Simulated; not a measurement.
# C2H7B: one molecule under many settings

Aim: run C2H7B under a spread of inputs, and see what each costs and gives.

Computed with an electronic-structure code, Gaussian basis. Level: the settings change from run to run.

### Step 1. The geometry

The structure was relaxed beforehand with PBE0-D4 in a triple-zeta def2 set.

SMILES `BCC`, 10 atoms, charge 0, spin multiplicity 1.

Atoms are counted from 1 here; the program's logs count them from 0.

Bond lengths: B1–C2 1.551 Å, B1–H4 1.200 Å, B1–H5 1.199 Å, C2–C3 1.522 Å, C2–H6 1.102 Å, C2–H7 1.102 Å, C3–H8 1.093 Å, C3–H9 1.093 Å, C3–H10 1.093 Å. Angles: C2–B1–H4 122.2°, C2–B1–H5 119.5°, H4–B1–H5 118.3°, B1–C2–C3 118.3°, B1–C2–H6 106.6°, B1–C2–H7 106.4°, C3–C2–H6 111.1°, C3–C2–H7 111.1°, H6–C2–H7 102.1°, C2–C3–H8 112.2°, C2–C3–H9 111.1°, C2–C3–H10 111.1°, H8–C3–H9 107.6°, H8–C3–H10 107.6°, H9–C3–H10 107.0°.

### Step 2. wB97M-V/pcseg-2

Set apart from the defaults: unrestricted orbitals.

File in.yaml:

```yaml
crystal:
  periodic: [false, false, false]
  atoms:
    - {symbol: B, position_ang: [-0.923210, 0.854798, -0.729486]}
    - {symbol: C, position_ang: [0.421651, 0.293702, -0.198976]}
    - {symbol: C, position_ang: [0.384679, -0.913562, 0.727584]}
    - {symbol: H, position_ang: [-1.979572, 0.366607, -0.436251]}
    - {symbol: H, position_ang: [-0.919642, 1.807106, -1.458273]}
    - {symbol: H, position_ang: [0.950743, 1.138143, 0.271351]}
    - {symbol: H, position_ang: [1.046765, 0.094146, -1.084459]}
    - {symbol: H, position_ang: [1.384300, -1.226748, 1.039260]}
    - {symbol: H, position_ang: [-0.190330, -0.697610, 1.631363]}
    - {symbol: H, position_ang: [-0.092286, -1.767782, 0.240887]}
basis:
  gaussian: {orbitals: pcseg-2}
magnetization: {spin_polarized: true, initial_magnetization: 0}
hamiltonian: {xc: {name: wB97M-V}}
```

Run with:

```
$ dft run in.yaml --threads 2 --pin off --events-out ev --progress --plain --max-ram 32768MiB --backend cpu
```

Standard output, cut to the lines that bear on the results:

```text
Functional definition: wB97M-V
  name "wB97M-V"
  cite "Mardirossian & Head-Gordon, J. Chem. Phys. 144, 214110 (2016) doi:10.1063/1.4952647"
  cite "Becke, J. Chem. Phys. 107, 8554 (1997) doi:10.1063/1.475007"
  cite "Vydrov & Van Voorhis, J. Chem. Phys. 133, 244103 (2010) doi:10.1063/1.3521275"
  # Of w^i u^j: cxij and so on, Table III.
[...]
  gx(w, u) = 1 - cx + cx01*u + cx10*w
  gss(w, u) = css00 + css04*u^4 + css10*w + css20*w^2 + css43*w^4*u^3
  gos(w, u) = cos00 + cos10*w + (cos20 + cos21*u)*w^2 + (cos60 + cos61*u)*w^6
[...]
      + integral(e_c_pw_mod_opposite_spin*gos(b97_w_opposite, b97_u_opposite)) + vv10(b, c)
862 factors; their error is unknown
269 factors; integrals over basis functions are off by at most 1.0e-5 eV
[...]
mean field -2862.86743945 eV, -105.2084378787 hartree, gradient 3.6e-5 eV, S^2 0.000000; 0 other end points of the search recorded, 0 dependent functions left out
reference -2862.86750127 eV, -105.2084401505 hartree; 12, 12 occupied and 176, 176 virtual orbitals, 862 factors
Total energy: -2862.86750127 eV, -105.2084401505 hartree
```

Wall time 8.5 s (2 threads, shared host); peak memory 0.57 GiB.

⟨S²⟩ 0.000.

### Step 3. PBE0/aug-cc-pVDZ

Set apart from the defaults: charge +1, multiplicity 2, density fitting with def2-universal-jkfit, finite nuclei, D3(BJ) dispersion, relativity set to scalar, high accuracy.

Changes to in.yaml since step 2:

```diff
@@ -14,4 +14,7 @@
 basis:
-  gaussian: {orbitals: pcseg-2}
-magnetization: {spin_polarized: true, initial_magnetization: 0}
-hamiltonian: {xc: {name: wB97M-V}}
+  gaussian: {orbitals: aug-cc-pVDZ, fitting: {mean_field: def2-universal-jkfit}, nuclear_model: gaussian}
+total_charge: 1
+magnetization: {spin_polarized: true, initial_magnetization: 1}
+hamiltonian: {xc: {name: PBE0}, dispersion: d3bj, pseudopotentials: {relativity: scalar}}
+accuracy: high
+output: {forces: true}
```

Launched as before.

Standard output, cut to the lines that bear on the results:

```text
Functional definition: PBE0
  name "PBE0"
  cite "Adamo & Barone, J. Chem. Phys. 110, 6158 (1999) doi:10.1063/1.478522"
  cite "Perdew, Burke & Ernzerhof, Phys. Rev. Lett. 77, 3865 (1996) doi:10.1103/PhysRevLett.77.3865"
  parent pbe
[...]
351 factors; integrals over basis functions are off by at most 2.7e-1 eV
[...]
mean field -2850.13485385 eV, -104.7405239884 hartree, gradient 1.9e-8 eV, S^2 0.753348; 4 other end points of the search recorded, 0 dependent functions left out
[...]
reference -2850.13486186 eV, -104.7405242826 hartree; 12, 11 occupied and 120, 121 virtual orbitals, 351 factors
Total energy: -2850.25502784 eV, -104.7449403010 hartree
Relativity: scalar
Atom 0 at    -0.923210     0.854798    -0.729486 Å, force    -1.745194     2.714762    -2.218543 eV/Å
Atom 1 at     0.421651     0.293702    -0.198976 Å, force     3.052619    -3.689746     3.062650 eV/Å
Atom 2 at     0.384679    -0.913562     0.727584 Å, force    -1.781230     1.680341    -1.424534 eV/Å
Atom 3 at    -1.979572     0.366607    -0.436251 Å, force     0.075965    -0.917895     0.710023 eV/Å
Atom 4 at    -0.919642     1.807106    -1.458273 Å, force     0.450922    -0.086341     0.101276 eV/Å
Atom 5 at     0.950743     1.138143     0.271351 Å, force    -0.870798     0.980397     0.389543 eV/Å
Atom 6 at     1.046765     0.094146    -1.084459 Å, force    -0.765604    -0.182122    -1.121764 eV/Å
Atom 7 at     1.384300    -1.226748     1.039260 Å, force     0.941573    -0.280147     0.284545 eV/Å
Atom 8 at    -0.190330    -0.697610     1.631363 Å, force     0.290784     0.218449     0.535248 eV/Å
Atom 9 at    -0.092286    -1.767782     0.240887 Å, force     0.350962    -0.437698    -0.318445 eV/Å
Dipole moment:     0.026569     0.083707    -0.063325 e Å
```

It took 11 s on 2 threads, shared host.

Largest force 5.684 eV/Å, ⟨S²⟩ 0.753.

### Step 4. B97/def2-TZVPP

Options: the search for lower states set to light.

Changes to in.yaml since step 3:

```diff
@@ -14,7 +14,5 @@
 basis:
-  gaussian: {orbitals: aug-cc-pVDZ, fitting: {mean_field: def2-universal-jkfit}, nuclear_model: gaussian}
-total_charge: 1
-magnetization: {spin_polarized: true, initial_magnetization: 1}
-hamiltonian: {xc: {name: PBE0}, dispersion: d3bj, pseudopotentials: {relativity: scalar}}
-accuracy: high
+  gaussian: {orbitals: def2-TZVPP}
+hamiltonian: {xc: {name: B97}}
+scf: {lower_state_search: light}
 output: {forces: true}
```

Same command.

Standard output, cut to the lines that bear on the results:

```text
Functional definition: B97
  name "B97"
  cite "Becke, J. Chem. Phys. 107, 8554 (1997) doi:10.1063/1.475007"
[...]
      + integral(e_c_pw_opposite_spin*poly(b97_u_opposite, cos0, cos1, cos2))
942 factors; their error is unknown
[...]
mean field -2864.16151029 eV, -105.2559941046 hartree, gradient 1.4e-5 eV, S^2 0.000000; 0 other end points of the search recorded, 0 dependent functions left out
[...]
reference -2864.16153724 eV, -105.2559950953 hartree; 12, 12 occupied and 179, 179 virtual orbitals, 942 factors
Total energy: -2864.16153724 eV, -105.2559950953 hartree
Atom 0 at    -0.923210     0.854798    -0.729486 Å, force    -0.190969     0.092259    -0.084865 eV/Å
Atom 1 at     0.421651     0.293702    -0.198976 Å, force     0.097427     0.173006    -0.126210 eV/Å
Atom 2 at     0.384679    -0.913562     0.727584 Å, force     0.011559    -0.220238     0.170734 eV/Å
Atom 3 at    -1.979572     0.366607    -0.436251 Å, force     0.028795     0.024090    -0.016455 eV/Å
Atom 4 at    -0.919642     1.807106    -1.458273 Å, force    -0.010329    -0.029594     0.022005 eV/Å
Atom 5 at     0.950743     1.138143     0.271351 Å, force     0.027411     0.025090     0.020831 eV/Å
Atom 6 at     1.046765     0.094146    -1.084459 Å, force     0.030482    -0.011870    -0.026641 eV/Å
Atom 7 at     1.384300    -1.226748     1.039260 Å, force     0.025603    -0.018050     0.015524 eV/Å
Atom 8 at    -0.190330    -0.697610     1.631363 Å, force    -0.011366    -0.003006     0.030923 eV/Å
Atom 9 at    -0.092286    -1.767782     0.240887 Å, force    -0.008613    -0.031686    -0.005846 eV/Å
Dipole moment:     0.134438    -0.033670     0.035602 e Å
```

Run time: 4.9 s. Hardware: 2 threads, shared host; peak memory 0.4 GiB.

Largest force 0.279 eV/Å, dipole 0.69 D.

### Step 5. B97/6-31G

Options: coordinates scaled by 0.96, density fitting with def2-universal-jkfit.

File in.yaml:

```yaml
crystal:
  periodic: [false, false, false]
  atoms:
    - {symbol: B, position_ang: [-0.886282, 0.820606, -0.700307]}
    - {symbol: C, position_ang: [0.404785, 0.281954, -0.191017]}
    - {symbol: C, position_ang: [0.369292, -0.877019, 0.698481]}
    - {symbol: H, position_ang: [-1.900389, 0.351943, -0.418801]}
    - {symbol: H, position_ang: [-0.882856, 1.734822, -1.399942]}
    - {symbol: H, position_ang: [0.912714, 1.092617, 0.260496]}
    - {symbol: H, position_ang: [1.004895, 0.090381, -1.041080]}
    - {symbol: H, position_ang: [1.328928, -1.177678, 0.997690]}
    - {symbol: H, position_ang: [-0.182716, -0.669705, 1.566108]}
    - {symbol: H, position_ang: [-0.088595, -1.697071, 0.231252]}
basis:
  gaussian: {orbitals: 6-31G, fitting: {mean_field: def2-universal-jkfit}}
hamiltonian: {xc: {name: B97}}
output: {forces: true}
```

The command is unchanged.

Standard output, cut to the lines that bear on the results:

```text
Functional definition: B97
  name "B97"
  cite "Becke, J. Chem. Phys. 107, 8554 (1997) doi:10.1063/1.475007"
[...]
      + integral(e_c_pw_opposite_spin*poly(b97_u_opposite, cos0, cos1, cos2))
351 factors; integrals over basis functions are off by at most 3.8e-2 eV
[...]
mean field -2861.93736298 eV, -105.1742581986 hartree, gradient 7.4e-5 eV, S^2 0.000000; 0 other end points of the search recorded, 0 dependent functions left out
[...]
reference -2861.93737790 eV, -105.1742587471 hartree; 12, 12 occupied and 29, 29 virtual orbitals, 351 factors
Total energy: -2861.93737790 eV, -105.1742587471 hartree
Atom 0 at    -0.886282     0.820606    -0.700307 Å, force    -0.856999     0.387506    -0.358797 eV/Å
Atom 1 at     0.404785     0.281954    -0.191017 Å, force     0.116292     0.220619    -0.158212 eV/Å
Atom 2 at     0.369292    -0.877019     0.698481 Å, force     0.070743    -0.492605     0.384747 eV/Å
Atom 3 at    -1.900389     0.351943    -0.418801 Å, force    -1.205911    -0.505576     0.294807 eV/Å
Atom 4 at    -0.882856     1.734822    -1.399942 Å, force    -0.070231     1.080633    -0.832627 eV/Å
Atom 5 at     0.912714     1.092617     0.260496 Å, force     0.934134     1.466330     0.772642 eV/Å
Atom 6 at     1.004895     0.090381    -1.041080 Å, force     1.096147    -0.302689    -1.523532 eV/Å
Atom 7 at     1.328928    -1.177678     0.997690 Å, force     1.726388    -0.618630     0.597930 eV/Å
Atom 8 at    -0.182716    -0.669705     1.566108 Å, force    -0.989961     0.305838     1.611241 eV/Å
Atom 9 at    -0.088595    -1.697071     0.231252 Å, force    -0.820602    -1.541425    -0.788200 eV/Å
Dipole moment:     0.149959    -0.030695     0.034222 e Å
```

Wall time 1.4 s (2 threads, shared host).

Largest force 1.929 eV/Å, dipole 0.75 D.

### Step 6. BHLYP/cc-pVDZ

Set apart from the defaults: coordinates scaled by 1.25, D3(BJ) with three-body dispersion.

File in.yaml:

```yaml
crystal:
  periodic: [false, false, false]
  atoms:
    - {symbol: B, position_ang: [-1.154013, 1.068497, -0.911858]}
    - {symbol: C, position_ang: [0.527064, 0.367128, -0.248720]}
    - {symbol: C, position_ang: [0.480849, -1.141952, 0.909481]}
    - {symbol: H, position_ang: [-2.474465, 0.458259, -0.545314]}
    - {symbol: H, position_ang: [-1.149552, 2.258883, -1.822841]}
    - {symbol: H, position_ang: [1.188429, 1.422678, 0.339188]}
    - {symbol: H, position_ang: [1.308457, 0.117683, -1.355573]}
    - {symbol: H, position_ang: [1.730375, -1.533435, 1.299076]}
    - {symbol: H, position_ang: [-0.237912, -0.872012, 2.039204]}
    - {symbol: H, position_ang: [-0.115357, -2.209728, 0.301109]}
basis:
  gaussian: {orbitals: cc-pVDZ}
hamiltonian: {xc: {name: BHLYP}, dispersion: d3bjatm}
```

The command is unchanged.

Standard output:

```text
Functional definition: BHLYP
  name "BHLYP"
  cite "Becke, J. Chem. Phys. 98, 1372 (1993) doi:10.1063/1.464304"
  cite "Becke, Phys. Rev. A 38, 3098 (1988) doi:10.1103/PhysRevA.38.3098"
  cite "Lee, Yang & Parr, Phys. Rev. B 37, 785 (1988) doi:10.1103/PhysRevB.37.785"
  parameter a = 0.5
  exchange = (1 - a)*b88_x + a*exact_x
  correlation = lyp_c
1013 factors; their error is unknown
mean field evaluation 1: about -2852.6520 eV, gradient 2.2e1 eV
mean field evaluation 2: about -2852.5604 eV, gradient 2.4e1 eV
mean field evaluation 4: about -2854.2012 eV, gradient 6.4e-1 eV
mean field evaluation 8: about -2854.1702 eV, gradient 3.4e-1 eV
mean field -2854.17060723 eV, -104.8888351893 hartree, gradient 5.5e-5 eV, S^2 0.000000; 0 other end points of the search recorded, 0 dependent functions left out
reference -2854.17077738 eV, -104.8888414422 hartree; 12, 12 occupied and 65, 65 virtual orbitals, 1013 factors
Total energy: -2854.38875586 eV, -104.8968520035 hartree
```

Wall time 0.81 s (2 threads, shared host).

(Part 1 of 2 ends here.)
